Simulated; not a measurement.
With plane-wave PAW r²SCAN+D4, Tc in the hcp (Mg type) structure (P6_3/mmc) relaxes to a = 2.731 Å, c = 4.372 Å. Tc has 12 nearest neighbours from 2.70 Å (anticuboctahedral).

Electronic character: metallic (no gap).

The bulk modulus is 325 GPa. The relaxed-ion elastic constants in GPa are C11 = 513, C12 = 250, C13 = 207, C33 = 569, C44 = 140. The elastic constants imply a Debye temperature near 486 K.

Measured, for comparison: B₀ (GPa) 303 [static lattice; 0 K; as given in Vázquez-Parga, Fernández-Martínez, Viñes, J. Chem. Theory Comput. (2023), doi:10.1021/acs.jctc.3c00612] against 325. The calculation is for a static lattice.

The r²SCAN+D4 relaxation kept the symmetry of its start. No spin polarisation was allowed. The pairwise dispersion correction was not fitted to metals. As this level gives no gap, shear constants depend on the k-mesh and smearing (Fermi–Dirac, 0.1 eV here). Axis ratios of metals converge slowly with the k-mesh, so a and c are less sure than the volume. Scalar-relativistic: spin–orbit coupling is off unless named, which matters more the heavier the elements.

Potentials: the later of the program's two PAW sets.
